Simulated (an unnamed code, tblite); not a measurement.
# Bulk modulus B0 of rock-salt AgBr: levels of theory against measurement

Reference value: 43.8 GPa (measured, 195 K, not corrected to a static lattice; as tabulated in Jochym and Parlinski (2001), arXiv:1301.6254).

What do IPEA1-xTB, PBE, PBE-D4, PBE0, Hartree–Fock give, and how far is each from the reference?


```tsv
level (code)	value (GPa)	cell (Å³/atom)	difference (%)
IPEA1-xTB (tblite)	80.9	24.74	+85
PBE (unnamed code)	38.7	24.91	-11.6
PBE-D4 (unnamed code)	47.1	23.58	+7.5
PBE0 (unnamed code)	39.5	24.71	-9.8
Hartree–Fock (unnamed code)	21.1	30.48	-52
```

Leaving aside IPEA1-xTB (doubt noted below): The reference is not for a static lattice or low temperature, so close values are not ranked against it. Off by more than 20 %, or 28 % on the side where a correction would as a rule narrow the miss (bounds picked here): Hartree–Fock (-52 %).

The measured value isn't corrected to a static lattice, so vibrations enter the comparison. A static lattice is as a rule stiffer than a warm one, by over a tenth in soft solids.  IPEA1-xTB: this parameter set was refitted to ionisation energies, not structures. IPEA1-xTB: the run uses a supercell at the zone centre in place of a k mesh. Hartree–Fock: the cell is much larger than at the other levels, though the phase is the same rock salt. The level leaves out electron correlation, dispersion included, which weakens the binding and softens the crystal. Each level is taken at its own relaxed cell. Cutoffs and k meshes differ between the levels. The unnamed code's density-functional and Hartree–Fock values are scalar-relativistic unless marked +SOC, with PAW data made under PBE.

Differences are worked out from the printed values.

The unnamed code is a quantum-chemistry and plane-wave program.
